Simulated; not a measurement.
In plane-wave PAW r²SCAN, ZrCl₂ in the trigonal phase (R3m; Zr on 3a, Cl on 3a, Cl on 3a) relaxes to a = 3.405 Å, c = 20.223 Å. Zr has 6 nearest neighbours from 2.61 Å (trigonal prismatic); Cl on 3a has 3 nearest neighbours from 2.61 Å (trigonal pyramidal); Cl on 3a has 3 nearest neighbours from 2.61 Å (trigonal pyramidal). Against the elements it lies at -1.89 eV/atom, with no fitted shifts.

The Kohn–Sham gap is 1.04 eV (indirect).

Measured, for comparison: ΔH_f (eV/atom) -1.49 [room temperature; 298 K; sources disagree; as given in Amanda Wang, Ryan Kingsbury, Matthew McDermott et al., Scientific Reports (2021), doi:10.1038/s41598-021-94550-5] against -1.89. The calculation is for a static lattice.

The first step of the workflow began from a Materials Project structure, measured or hypothetical; the Crystallography Open Database files this formula in space group No. 160, but the cells were not matched. Whether it is the stable phase at ambient conditions was not checked. Symmetry was held in the r²SCAN relaxation; whether a distortion lowers the energy is not shown. The run is not spin-polarised. A crystal of weakly bound layers computed without a dispersion correction: the cell and the soft elastic constants depend strongly on that. The references are the lowest solids computed at this level, not always the standard phases (solids in place of the gases). Spin–orbit coupling is left out wherever it is not named.

Potentials: the later of the program's two PAW sets.
